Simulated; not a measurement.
System: rutile CrO2. Method: PBEsol-D3(BJ) (PAW).

Run with plane-wave cutoff 520 eV, 12×12×18 k mesh (along the axes of the cell as run), Fermi–Dirac smearing 0.05 eV, spin-polarised with parallel moments, scalar-relativistic PAW data made under PBE.

Computed at the level's own relaxed cell.

Problem. Give the computed lattice parameter a, volume per atom and magnetic moment (largest site, within a sphere).

Solution. 
* **lattice parameter a**: 4.375 Å
* **volume per atom**: 9.19 Å³/atom
* **magnetic moment (largest site, within a sphere)**: 1.69 μB

The run finds no gap.

Measured, for comparison: lattice constant a 4.419 Å (room temperature, no zero-point or thermal correction; as tabulated in Hiroi (2015), arXiv:1503.02262). Computed (rounded) less measured: lattice constant a -1.0 %. A static lattice is as a rule a little smaller and stiffer than an uncorrected measurement, which narrows the difference in the lattice constant a and would widen misses of the other sign.

Note: the bulk modulus comes from volumes at which shape and atoms were relaxed.

Moments are spin moments.

Static lattice: no zero-point or thermal effects.

It cost roughly 40 core-minutes of CPU time.
